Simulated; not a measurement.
# CHN (singlet): one geometry, many settings at distance N1–C2 = 1.881 Å

What do other methods and options give for CHN (singlet) at this geometry, and how long do they take?

Program: an electronic-structure code, Gaussian basis. Level of theory: the settings change from run to run. These are calculated values, not measurements.

20 further runs of the same task are left out: 16 that didn't finish, 4 set aside as unsound or not needed.

## 1. The system

The geometry derives from a PBE0/def2-TZVP stationary point (not a proven minimum). One bond is set to the value named and the two fragments are kept rigid.

3 atoms, charge 0, spin multiplicity 1.

Atoms are counted from 1 here; the program's logs count them from 0.

Bond lengths: N1–H3 0.997 Å.

## 2. CASSCF(4,4)/6-31G

Input file in.yaml:

```yaml
crystal:
  periodic: [false, false, false]
  atoms:
    - {symbol: N, position_ang: [0.000000, 0.000000, 0.294670]}
    - {symbol: C, position_ang: [0.000000, 0.000000, -1.586330]}
    - {symbol: H, position_ang: [0.000000, 0.000000, 1.291659]}
basis:
  gaussian: {orbitals: 6-31G}
correlation: {active_space: {window: {electrons: 4, orbitals: 4}, states: [{multiplicity: 1, weights: [1, 0.5, 1, 1]}, {multiplicity: 3, weights: [1]}], root: 1}}
accuracy: high
scf: {lower_state_search: light}
output: {forces: true}
```

The run is started by

```console
$ dft run in.yaml --threads 1 --pin off --events-out ev --progress --plain --max-ram 2393MiB
```

The program printed:

```text
Functional definition: HF
  name "HF"
  cite "Fock, Z. Phys. 61, 126 (1930) doi:10.1007/BF01340294"
  parent pbe
  exchange = exact_x
  correlation = 0
472 factors; integrals over basis functions are off by at most 2.9e-9 eV
mean field evaluation 1: about -2506.2384 eV, gradient 5.4e1 eV
mean field evaluation 2: about -2506.2399 eV, gradient 5.4e1 eV
mean field evaluation 4: about -2515.8832 eV, gradient 7.5e0 eV
mean field evaluation 8: about -2516.0408 eV, gradient 4.0e-1 eV
mean field evaluation 16: about -2516.0413 eV, gradient 5.8e-6 eV
mean field evaluation 32: about -2516.5802 eV, gradient 2.1e0 eV
mean field evaluation 64: about -2516.2377 eV, gradient 7.5e0 eV
mean field evaluation 96: about -2515.8808 eV, gradient 7.5e0 eV
mean field -2516.65085199 eV, -92.4852129633 hartree, gradient 9.9e-9 eV, S^2 0.000000; 9 other end points of the search recorded, 0 dependent functions left out
reference -2516.65085199 eV, -92.4852129633 hartree; 7, 7 occupied and 13, 13 virtual orbitals, 472 factors
state -2520.43865453 eV, -92.6244121391 hartree
state -2517.95594027 eV, -92.5331740731 hartree
state -2517.74131423 eV, -92.5252867117 hartree
state -2517.74131423 eV, -92.5252867117 hartree
state -2519.29420202 eV, -92.5823542854 hartree
the calculation of the forces begins
Total energy: -2517.95594027 eV, -92.5331740731 hartree
Atom 0 at     0.000000     0.000000     0.294670 Å, force     0.000000     0.000000    -6.670412 eV/Å
Atom 1 at     0.000000     0.000000    -1.586330 Å, force    -0.000000    -0.000000     6.465590 eV/Å
Atom 2 at     0.000000     0.000000     1.291659 Å, force    -0.000000    -0.000000     0.204822 eV/Å
Dipole moment:    -0.000000    -0.000000    -0.317816 e Å
```

Wall time 0.48 s (1 thread of Arm Neoverse V2, shared host).

From the report: 36 determinants; active occupations (of the averaged states) 1.52, 1.52, 0.48, 0.48.

## 3. NEVPT4(SD)(8,7)/6-31G

Input file in.yaml:

```yaml
crystal:
  periodic: [false, false, false]
  atoms:
    - {symbol: N, position_ang: [0.000000, 0.000000, 0.294670]}
    - {symbol: C, position_ang: [0.000000, 0.000000, -1.586330]}
    - {symbol: H, position_ang: [0.000000, 0.000000, 1.291659]}
basis:
  gaussian: {orbitals: 6-31G}
correlation: {method: fic_nevpt4_sd, electrons: outside_noble_gas, active_space: {window: {electrons: 8, orbitals: 7}}}
```

Launched as before.

The program printed:

```text
Functional definition: HF
  name "HF"
  cite "Fock, Z. Phys. 61, 126 (1930) doi:10.1007/BF01340294"
  parent pbe
  exchange = exact_x
  correlation = 0
291 factors; integrals over basis functions are off by at most 3.0e-4 eV
mean field evaluation 1: about -2506.2384 eV, gradient 5.4e1 eV
mean field evaluation 2: about -2506.2399 eV, gradient 5.4e1 eV
mean field evaluation 4: about -2515.8831 eV, gradient 7.5e0 eV
mean field evaluation 8: about -2516.0407 eV, gradient 4.0e-1 eV
mean field evaluation 16: about -2516.0412 eV, gradient 5.7e-6 eV
mean field evaluation 32: about -2516.6508 eV, gradient 7.0e-3 eV
mean field evaluation 64: about -2516.5802 eV, gradient 2.1e0 eV
mean field evaluation 96: about -2516.0412 eV, gradient 8.9e-2 eV
mean field -2516.65079863 eV, -92.4852110025 hartree, gradient 1.4e-6 eV, S^2 0.000000; 10 other end points of the search recorded, 0 dependent functions left out; unrestricted orbitals would lower it
reference -2516.65079863 eV, -92.4852110025 hartree; 7, 7 occupied and 13, 13 virtual orbitals, 291 factors
state -2522.74620261 eV, -92.7092129672 hartree
state -2522.74620261 eV, -92.7092129672 hartree; corrected -2525.38307851 eV, -92.8061163689 hartree
Total energy: -2525.38307851 eV, -92.8061163689 hartree
```

It took 1.1 s on 1 thread of Arm Neoverse V2, shared host.

From the report: 321 determinants; active occupations 1.98, 1.92, 1.74, 1.74, 0.27, 0.27, 0.09.

## 4. CCSD(T) on UHF/6-31G

in.yaml: that of step 3 with these lines changed.

```diff
@@ -8,2 +8,5 @@
   gaussian: {orbitals: 6-31G}
-correlation: {method: fic_nevpt4_sd, electrons: outside_noble_gas, active_space: {window: {electrons: 8, orbitals: 7}}}
+magnetization: {spin_polarized: true, initial_magnetization: 0}
+correlation: {method: ccsd_t, electrons: valence}
+accuracy: high
+scf: {omitted_lower_state_checks: [cluster_reference]}
```

Same command.

The program printed:

```text
Functional definition: HF
  name "HF"
  cite "Fock, Z. Phys. 61, 126 (1930) doi:10.1007/BF01340294"
  parent pbe
  exchange = exact_x
  correlation = 0
these checks for a lower state are left out or cut short: cluster_reference
472 factors; integrals over basis functions are off by at most 2.9e-9 eV
mean field evaluation 1: about -2506.2384 eV, gradient 3.8e1 eV
mean field evaluation 2: about -2506.2399 eV, gradient 3.8e1 eV
mean field evaluation 4: about -2515.8832 eV, gradient 5.3e0 eV
mean field evaluation 8: about -2516.0408 eV, gradient 2.8e-1 eV
mean field evaluation 16: about -2516.0413 eV, gradient 5.9e-5 eV
mean field evaluation 32: about -2519.9594 eV, gradient 8.3e0 eV
mean field evaluation 64: about -2520.7249 eV, gradient 1.5e-8 eV
mean field evaluation 96: about -2519.3302 eV, gradient 1.0e1 eV
mean field evaluation 128: about -2515.6575 eV, gradient 4.0e0 eV
mean field evaluation 160: about -2518.9934 eV, gradient 5.2e0 eV
mean field -2520.72486339 eV, -92.6349301208 hartree, gradient 1.1e-8 eV, S^2 1.852188; 9 other end points of the search recorded, 0 dependent functions left out
2 core orbitals not correlated: weight in the atoms' cores, before any rotation towards them, 1.000 or more for the frozen orbitals, at most 0.000 for the correlated occupied ones
reference -2520.72486339 eV, -92.6349301208 hartree; 5, 5 occupied and 13, 13 virtual orbitals, 472 factors
second order -2.65963702 eV of doubles, -0.00000000 eV of singles
cycle   1  -3.10199347 eV  change   -4.4e-1 eV  update   9.4e-2
cycle   2  -3.49134868 eV  change   -3.9e-1 eV  update   6.0e-2
cycle   3  -3.67478888 eV  change   -1.8e-1 eV  update   5.0e-2
cycle   4  -3.87051387 eV  change   -2.0e-1 eV  update   3.7e-2
cycle   5  -3.95999149 eV  change   -8.9e-2 eV  update   2.0e-2
cycle   6  -3.99554041 eV  change   -3.6e-2 eV  update   1.4e-2
cycle   7  -4.05975718 eV  change   -6.4e-2 eV  update   1.2e-2
cycle   8  -4.11730022 eV  change   -5.8e-2 eV  update   8.2e-3
cycle   9  -4.14225186 eV  change   -2.5e-2 eV  update   4.4e-3
cycle  10  -4.15252260 eV  change   -1.0e-2 eV  update   2.5e-3
cycle  11  -4.15570993 eV  change   -3.2e-3 eV  update   1.6e-3
cycle  12  -4.15684927 eV  change   -1.1e-3 eV  update   8.3e-4
cycle  13  -4.15637612 eV  change    4.7e-4 eV  update   4.0e-4
cycle  14  -4.15619867 eV  change    1.8e-4 eV  update   1.6e-4
cycle  15  -4.15613131 eV  change    6.7e-5 eV  update   8.0e-5
cycle  16  -4.15613299 eV  change   -1.7e-6 eV  update   3.6e-5
cycle  17  -4.15611192 eV  change    2.1e-5 eV  update   2.0e-5
cycle  18  -4.15607907 eV  change    3.3e-5 eV  update   1.3e-5
cycle  19  -4.15605108 eV  change    2.8e-5 eV  update   7.8e-6
cycle  20  -4.15603585 eV  change    1.5e-5 eV  update   5.2e-6
cycle  21  -4.15602063 eV  change    1.5e-5 eV  update   4.2e-6
cycle  22  -4.15599961 eV  change    2.1e-5 eV  update   3.4e-6
cycle  23  -4.15598420 eV  change    1.5e-5 eV  update   2.3e-6
cycle  24  -4.15597466 eV  change    9.5e-6 eV  update   1.3e-6
cycle  25  -4.15597496 eV  change   -2.9e-7 eV  update   6.4e-7
cycle  26  -4.15597490 eV  change    5.5e-8 eV  update   2.9e-7
cycle  27  -4.15597460 eV  change    3.0e-7 eV  update   1.5e-7
cycle  28  -4.15597436 eV  change    2.3e-7 eV  update   7.3e-8
cycle  29  -4.15597353 eV  change    8.3e-7 eV  update   4.6e-7
cycle  30  -4.15596909 eV  change    4.4e-6 eV  update   3.7e-7
cycle  31  -4.15596883 eV  change    2.6e-7 eV  update   1.1e-7
cycle  32  -4.15596886 eV  change   -3.4e-8 eV  update   6.9e-8
cycle  33  -4.15596896 eV  change   -9.4e-8 eV  update   4.0e-8
cycle  34  -4.15596893 eV  change    3.0e-8 eV  update   2.5e-8
cycle  35  -4.15596892 eV  change    2.7e-9 eV  update   1.8e-8
cycle  36  -4.15596891 eV  change    1.3e-8 eV  update   1.1e-8
cycle  37  -4.15596890 eV  change    8.3e-9 eV  update   6.3e-9
cycle  38  -4.15596891 eV  change   -6.4e-9 eV  update   2.8e-9
cycle  39  -4.15596891 eV  change   -2.5e-9 eV  update   1.6e-9
cycle  40  -4.15596891 eV  change   7.6e-10 eV  update  9.6e-10
cycle  41  -4.15596891 eV  change    2.1e-9 eV  update  5.7e-10
cycle  42  -4.15596891 eV  change    1.3e-9 eV  update  3.2e-10
cycle  43  -4.15596891 eV  change   3.9e-10 eV  update  1.7e-10
perturbative correction -0.28108196 eV, -0.0103295714 hartree
WARN: the results are in doubt because among natural orbitals full CI differs from the method by -0.192 eV
Total energy: -2525.16191425 eV, -92.7979887325 hartree
In doubt: among natural orbitals full CI differs from the method by -0.192 eV
Checks for a lower state left out: cluster_reference
```

Wall time 0.75 s (1 thread of Arm Neoverse V2, shared host).

From the report: ⟨S²⟩ of the determinant 1.852 (pure singlet: 0.00); correlation -4.4371 eV; T1 0.125; largest double amplitude 0.22. The determinant is far from a pure spin state, so its energy mixes those of several spin states (harmless only where they are near-degenerate, as at dissociation). The program marks this result as in doubt; its last lines say why.

## 5. MP2 on RHF/6-31G

Input file in.yaml:

```yaml
crystal:
  periodic: [false, false, false]
  atoms:
    - {symbol: N, position_ang: [0.000000, 0.000000, 0.294670]}
    - {symbol: C, position_ang: [0.000000, 0.000000, -1.586330]}
    - {symbol: H, position_ang: [0.000000, 0.000000, 1.291659]}
basis:
  gaussian: {orbitals: 6-31G}
magnetization: {spin_polarized: false}
correlation: {method: mp2, electrons: outside_noble_gas}
```

Same command.

The program printed:

```text
Functional definition: HF
  name "HF"
  cite "Fock, Z. Phys. 61, 126 (1930) doi:10.1007/BF01340294"
  parent pbe
  exchange = exact_x
  correlation = 0
291 factors; integrals over basis functions are off by at most 3.0e-4 eV
mean field evaluation 1: about -2506.2384 eV, gradient 5.4e1 eV
mean field evaluation 2: about -2506.2399 eV, gradient 5.4e1 eV
mean field evaluation 4: about -2515.8831 eV, gradient 7.5e0 eV
mean field evaluation 8: about -2516.0407 eV, gradient 4.0e-1 eV
mean field evaluation 16: about -2516.0412 eV, gradient 5.7e-6 eV
mean field evaluation 32: about -2516.6508 eV, gradient 7.0e-3 eV
mean field evaluation 64: about -2516.5802 eV, gradient 2.1e0 eV
mean field evaluation 96: about -2516.0412 eV, gradient 8.9e-2 eV
mean field -2516.65079863 eV, -92.4852110025 hartree, gradient 1.4e-6 eV, S^2 0.000000; 10 other end points of the search recorded, 0 dependent functions left out; unrestricted orbitals would lower it
mean field evaluation 128: about -2520.7248 eV, gradient 2.8e-4 eV
unrestricted determinant -2520.72483127 eV, -92.6349289407 hartree, S^2 1.8522
2 core orbitals not correlated: weight in the atoms' cores, before any rotation towards them, 1.000 or more for the frozen orbitals, at most 0.000 for the correlated occupied ones
reference -2516.65079863 eV, -92.4852110025 hartree; 5, 5 occupied and 13, 13 virtual orbitals, 291 factors
second order -5.44287287 eV of doubles, -0.00000000 eV of singles
Total energy: -2522.09367150 eV, -92.6852328913 hartree
```

It took 0.21 s on 1 thread of Arm Neoverse V2, shared host.

## 6. MRCISD+Q(8,6)/6-31G

in.yaml: that of step 5 with these lines changed.

```diff
@@ -8,3 +8,2 @@
   gaussian: {orbitals: 6-31G}
-magnetization: {spin_polarized: false}
-correlation: {method: mp2, electrons: outside_noble_gas}
+correlation: {method: fic_mrcisd_q, electrons: valence, active_space: {window: {electrons: 8, orbitals: 6}}}
```

The command is unchanged.

The program printed:

```text
Functional definition: HF
  name "HF"
  cite "Fock, Z. Phys. 61, 126 (1930) doi:10.1007/BF01340294"
  parent pbe
  exchange = exact_x
  correlation = 0
291 factors; integrals over basis functions are off by at most 3.0e-4 eV
mean field evaluation 1: about -2506.2384 eV, gradient 5.4e1 eV
mean field evaluation 2: about -2506.2399 eV, gradient 5.4e1 eV
mean field evaluation 4: about -2515.8831 eV, gradient 7.5e0 eV
mean field evaluation 8: about -2516.0407 eV, gradient 4.0e-1 eV
mean field evaluation 16: about -2516.0412 eV, gradient 5.7e-6 eV
mean field evaluation 32: about -2516.6508 eV, gradient 7.0e-3 eV
mean field evaluation 64: about -2516.5802 eV, gradient 2.1e0 eV
mean field evaluation 96: about -2516.0412 eV, gradient 8.9e-2 eV
mean field -2516.65079863 eV, -92.4852110025 hartree, gradient 1.4e-6 eV, S^2 0.000000; 10 other end points of the search recorded, 0 dependent functions left out; unrestricted orbitals would lower it
reference -2516.65079863 eV, -92.4852110025 hartree; 7, 7 occupied and 13, 13 virtual orbitals, 291 factors
state -2521.23300888 eV, -92.6536041234 hartree
contracted CI cycle   1: correlation 0.00000000 eV, 0.0000000000 hartree, residual 1.47e1 eV
contracted CI cycle   2: correlation -3.37414073 eV, -0.1239973849 hartree, residual 3.65e0 eV
contracted CI cycle   3: correlation -3.64569913 eV, -0.1339769718 hartree, residual 1.33e0 eV
contracted CI cycle   4: correlation -3.68604731 eV, -0.1354597401 hartree, residual 5.13e-1 eV
contracted CI cycle   5: correlation -3.69149754 eV, -0.1356600325 hartree, residual 2.12e-1 eV
contracted CI cycle   6: correlation -3.69230602 eV, -0.1356897436 hartree, residual 6.98e-2 eV
contracted CI cycle   7: correlation -3.69240524 eV, -0.1356933896 hartree, residual 2.64e-2 eV
contracted CI cycle   8: correlation -3.69241884 eV, -0.1356938894 hartree, residual 1.04e-2 eV
contracted CI cycle   9: correlation -3.69242106 eV, -0.1356939711 hartree, residual 4.41e-3 eV
contracted CI cycle  10: correlation -3.69242147 eV, -0.1356939862 hartree, residual 1.61e-3 eV
contracted CI cycle  11: correlation -3.69242152 eV, -0.1356939880 hartree, residual 5.53e-4 eV
state -2521.23300888 eV, -92.6536041234 hartree; corrected -2525.26066258 eV, -92.8016176665 hartree
Total energy: -2525.26066258 eV, -92.8016176665 hartree
```

It took 0.84 s on 1 thread of Arm Neoverse V2, shared host.

From the report: 57 determinants; active occupations 2.00, 1.99, 1.64, 1.64, 0.37, 0.37.

## 7. CCSD(T) on UHF/def2-mTZVP

Input file in.yaml:

```yaml
crystal:
  periodic: [false, false, false]
  atoms:
    - {symbol: N, position_ang: [0.000000, 0.000000, 0.294670]}
    - {symbol: C, position_ang: [0.000000, 0.000000, -1.586330]}
    - {symbol: H, position_ang: [0.000000, 0.000000, 1.291659]}
basis:
  gaussian: {orbitals: def2-mTZVP}
magnetization: {spin_polarized: true, initial_magnetization: 0}
hamiltonian: {pseudopotentials: {relativity: scalar}}
correlation: {method: ccsd_t, electrons: outside_noble_gas}
```

The command is unchanged.

The program printed:

```text
Functional definition: HF
  name "HF"
  cite "Fock, Z. Phys. 61, 126 (1930) doi:10.1007/BF01340294"
  parent pbe
  exchange = exact_x
  correlation = 0
363 factors; integrals over basis functions are off by at most 1.2e-3 eV
mean field evaluation 1: about -2508.5016 eV, gradient 4.0e1 eV
mean field evaluation 2: about -2508.5028 eV, gradient 4.0e1 eV
mean field evaluation 4: about -2518.1772 eV, gradient 7.7e0 eV
mean field evaluation 8: about -2518.4557 eV, gradient 2.9e-1 eV
mean field evaluation 16: about -2518.4572 eV, gradient 8.8e-5 eV
mean field evaluation 32: about -2523.1530 eV, gradient 1.6e-5 eV
mean field evaluation 64: about -2518.4572 eV, gradient 6.8e-6 eV
mean field evaluation 96: about -2523.1530 eV, gradient 2.0e-6 eV
mean field evaluation 128: about -2520.6534 eV, gradient 8.4e-3 eV
mean field evaluation 160: about -2521.4970 eV, gradient 3.9e0 eV
mean field evaluation 192: about -2520.6358 eV, gradient 3.4e-1 eV
mean field evaluation 224: about -2520.6419 eV, gradient 7.0e-1 eV
mean field evaluation 256: about -2521.1611 eV, gradient 5.3e0 eV
mean field evaluation 288: about -2520.6516 eV, gradient 1.5e-2 eV
mean field evaluation 320: about -2519.6417 eV, gradient 3.5e0 eV
mean field evaluation 352: about -2520.6534 eV, gradient 5.2e-4 eV
mean field evaluation 384: about -2519.6254 eV, gradient 2.5e0 eV
mean field evaluation 416: about -2519.4092 eV, gradient 3.4e0 eV
mean field evaluation 448: about -2513.5015 eV, gradient 5.9e0 eV
mean field evaluation 480: about -2519.7130 eV, gradient 1.3e0 eV
mean field evaluation 512: about -2519.6244 eV, gradient 2.7e0 eV
mean field evaluation 544: about -2521.2065 eV, gradient 2.3e-3 eV
mean field -2523.15297682 eV, -92.7241616435 hartree, gradient 2.5e-6 eV, S^2 1.865870; 13 other end points of the search recorded, 0 dependent functions left out
determinant -2523.15297682 eV, -92.7241616435 hartree, with singles and doubles -2529.55242977 eV, -92.9593372020 hartree
determinant -2521.60242157 eV, -92.6671797892 hartree, with singles and doubles -2528.98641649 eV, -92.9385365976 hartree
determinant -2520.65344747 eV, -92.6323056343 hartree, with singles and doubles -2527.68992738 eV, -92.8908915014 hartree
determinant -2520.65156793 eV, -92.6322365625 hartree, with singles and doubles -2526.77511872 eV, -92.8572729032 hartree
determinant -2521.20649366 eV, -92.6526297067 hartree, with singles and doubles -2529.06739519 eV, -92.9415125099 hartree
determinant -2518.45716786 eV, -92.5515938471 hartree, with singles and doubles -2529.01930133 eV, -92.9397450929 hartree
2 core orbitals not correlated: weight in the atoms' cores, before any rotation towards them, 1.000 or more for the frozen orbitals, at most 0.000 for the correlated occupied ones
reference -2523.15297682 eV, -92.7241616435 hartree; 5, 5 occupied and 34, 34 virtual orbitals, 363 factors
second order -4.98369213 eV of doubles, -0.00000000 eV of singles
cycle   1  -6.40320532 eV  change   -3.8e-3 eV  update   1.1e-2
cycle   2  -6.41478420 eV  change   -1.2e-2 eV  update   9.3e-3
cycle   3  -6.43770776 eV  change   -2.3e-2 eV  update   7.6e-3
cycle   4  -6.45957896 eV  change   -2.2e-2 eV  update   5.1e-3
cycle   5  -6.48084083 eV  change   -2.1e-2 eV  update   2.6e-3
cycle   6  -6.49063253 eV  change   -9.8e-3 eV  update   1.5e-3
cycle   7  -6.49369215 eV  change   -3.1e-3 eV  update   7.8e-4
cycle   8  -6.49412456 eV  change   -4.3e-4 eV  update   3.7e-4
cycle   9  -6.49405036 eV  change    7.4e-5 eV  update   1.3e-4
cycle  10  -6.49426049 eV  change   -2.1e-4 eV  update   7.1e-5
cycle  11  -6.49428332 eV  change   -2.3e-5 eV  update   3.3e-5
cycle  12  -6.49433632 eV  change   -5.3e-5 eV  update   2.0e-5
cycle  13  -6.49434211 eV  change   -5.8e-6 eV  update   1.1e-5
cycle  14  -6.49435679 eV  change   -1.5e-5 eV  update   6.3e-6
cycle  15  -6.49436358 eV  change   -6.8e-6 eV  update   3.6e-6
perturbative correction -0.41965660 eV, -0.0154220955 hartree
WARN: the results are in doubt because among natural orbitals full CI differs from the method by -0.195 eV
Total energy: -2530.06699700 eV, -92.9782471987 hartree
Relativity: scalar
In doubt: among natural orbitals full CI differs from the method by -0.195 eV
```

Run time: 3.4 s. Hardware: 1 thread of Arm Neoverse V2, shared host.

From the report: ⟨S²⟩ of the determinant 1.866 (pure singlet: 0.00); correlation -6.9140 eV; T1 0.103; largest double amplitude 0.13. The determinant is far from a pure spin state, so its energy mixes those of several spin states (harmless only where they are near-degenerate, as at dissociation). Mind the lines of doubt at the end of the log.

## 8. The runs in one table


```tsv
level	correlated	functions	energy (eV)	from FCI (meV)	time
CASSCF(4,4)/6-31G (excited root 1 of an average)		20	-2517.9559		0.48 s
NEVPT4(SD)(8,7)/6-31G	outside noble gas	20	-2525.3831	94.4	1.1 s
CCSD(T) on UHF/6-31G †	valence	20	-2525.1619	315.5	0.75 s
MP2 on RHF/6-31G	outside noble gas	20	-2522.0937	3383.8	0.21 s
MRCISD+Q(8,6)/6-31G	valence	20	-2525.2607		0.84 s
CCSD(T) on UHF/def2-mTZVP (relativity set) †	outside noble gas	41	-2530.0670		3.4 s
```

## 9. Summary of results

| quantity | value |
| --- | --- |
| runs | 6 |
| quickest | MP2 on RHF/6-31G, 0.21 s |
| slowest | CCSD(T) on UHF/def2-mTZVP (relativity set) †, 3.4 s |

What this shows: Total energies in different bases, with other cores or another treatment of relativity can't be set against each other. CCSD(T) on UHF/def2-mTZVP (relativity set) † took 16 times as long as MP2 on RHF/6-31G; the jobs differ in more than the method. Among the correlated runs with a miss given, it spans +94 to +3384 meV.
